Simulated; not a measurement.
Lattice thermal conductivity (direction average) of ZnS (zinc blende, F-43m) from a three-phonon Boltzmann calculation with natural isotopes, DFT at the PBE level; third-order constants from a 54-atom supercell out to 5.0 Å, harmonic mesh 6×6×6, k mesh 6×6×6, scattering mesh 17×17×17. Another polymorph of this substance is known too; which is more stable was not tested here. Dynamical quadrupoles are not included in the interpolation of the phonons between the solved wave vectors. Unless called populations, κ holds the coherence term between modes besides the Boltzmann populations.

```json
[
 {"T (K)": "200", "κ (W/m/K)": "?"},
 {"T (K)": "250", "κ (W/m/K)": "44.2"},
 {"T (K)": "300", "κ (W/m/K)": "36.6"},
 {"T (K)": "400", "κ (W/m/K)": "27.5"},
 {"T (K)": "500", "κ (W/m/K)": "22.2"},
 {"T (K)": "600", "κ (W/m/K)": "18.6"},
 {"T (K)": "800", "κ (W/m/K)": "14.2"}
]
```

### Question
Fit a power law y = A x^b to κ (y) against T (x) over the rows shown, predict the withheld row, and say how far to trust it.

### Answer
With u = ln x and v = ln y, the means are 6.085 and 3.230, Σ(u−ū)(v−v̄) = -0.9222 and Σ(u−ū)² = 0.9453, so the slope is -0.976 and the intercept 9.167. The largest residual of the fit is 0.38. At x = 200 it predicts 54.5; the computed value is 56.5, so the extrapolation misses by -2.0 (-3.6 %). The form of the fit is imposed, not derived, and one withheld row is a single test of it.

Computed at 300 K against measurement: lattice thermal conductivity 36.6 computed, 27 measured W/(m K) (+36 %; Cormac Toher, Corey Oses, Jose J. Plata et al., Physical Review Materials (2017), arXiv:1611.05714).  

The result is for a perfect infinite crystal and omits four-phonon processes.

No phase change or melting is allowed for: the numbers belong to this structure as given.
